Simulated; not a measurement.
With the unnamed program at the r²SCAN level (PAW), CdIn₂Te₄ in the tetragonal phase (I-4; Cd on 2a, In on 2b, In on 2d, Te on 8g) relaxes to a = 6.361 Å, c = 12.581 Å. Cd has 4 nearest neighbours from 2.85 Å (tetrahedral); In on 2b has 4 nearest neighbours from 2.82 Å (tetrahedral); In on 2d has 4 nearest neighbours from 2.82 Å (tetrahedral); Te has 3 nearest neighbours from 2.82 Å (trigonal pyramidal). Its formation energy from the elements is -0.51 eV/atom, with no fitted shifts.

It is gapped at this level: 1.35 eV (direct). The valence maximum lies at Γ and the conduction minimum at Γ.

Measured, for comparison: gap (eV) 1.26 [temperature not stated; as given in Sangtae Kim, Miso Lee, Changho Hong et al., Scientific Data (2020), doi:10.1038/s41597-020-00723-8] against 1.35 (no spin–orbit coupling). The calculation is for a static lattice.

The workflow started from a Materials Project entry (that database holds measured and hypothetical structures alike); the Crystallography Open Database files this formula in space group No. 82, but the cells were not matched. Whether it is the stable phase at ambient conditions was not checked. The cell was relaxed with r²SCAN under the symmetry of its start; whether a distortion lowers the energy is not shown. The references are the lowest solids computed at this level, not always the standard phases. Spin–orbit coupling is left out wherever it is not named.

Potentials: the later of the program's two PAW sets.
